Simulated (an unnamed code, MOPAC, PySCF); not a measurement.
Reaction (SMILES): CC=O -> [CH]=O (CHO) + [CH3] (CH3) (the C-C bond breaks)

Wanted: bond dissociation energy (enthalpy at 298 K), in kcal/mol. Terms: open shells spin-unrestricted; dispersion terms only where a functional's name holds one; non-relativistic; spin-orbit terms left out. Ab initio and DFT rows: single points at B3LYP-D3(BJ) geometries (unnamed code), with unscaled harmonic terms from B3LYP/6-31G* at its own minima. Semi-empirical rows: MOPAC heats of formation at their own minima for 298 K.

```csv
species,coefficient,"E at HF/3-21G (unnamed code), Eh","E at M06-2X/def2-TZVPD (PySCF), Eh","H(298 K) - E, kcal/mol","heat of formation at AM1 (MOPAC), kcal/mol"
CC=O,-1,-152.05457,-153.82126,38.06,-41.60
[CH]=O (CHO),+1,-112.60270,-113.85084,10.59,-2.05
[CH3] (CH3),+1,-39.34250,-39.82420,21.26,29.94
```

Measured values: Active Thermochemical Tables 1.112 (ions: stationary electron), as tabulated in the package chemicals; G2/97 table in ASE (Curtiss et al.); they hold spin-orbit and core effects, anharmonicity.  Value to compare with, the measured value: 84.5 kcal/mol. 1 Eh = 627.5095 kcal/mol.

Task: Compute it at each level from the table, and compare with the measured value.

Result: 
- HF/3-21G: the sum of coefficient times E is 0.10937 Eh, or 68.63 kcal/mol; the thermal terms add -6.21. Result: 62.4 kcal/mol. Its error against the measured value is -22.1 kcal/mol.
- M06-2X/def2-TZVPD: the sum of coefficient times E is 0.14622 Eh, or 91.75 kcal/mol; the thermal terms add -6.21. Result: 85.5 kcal/mol. Its error against the measured value is 1.0 kcal/mol.
- AM1: the sum of coefficient times heat of formation is 69.49 kcal/mol; it needs no thermal term. Its error against the measured value is -15.0 kcal/mol.
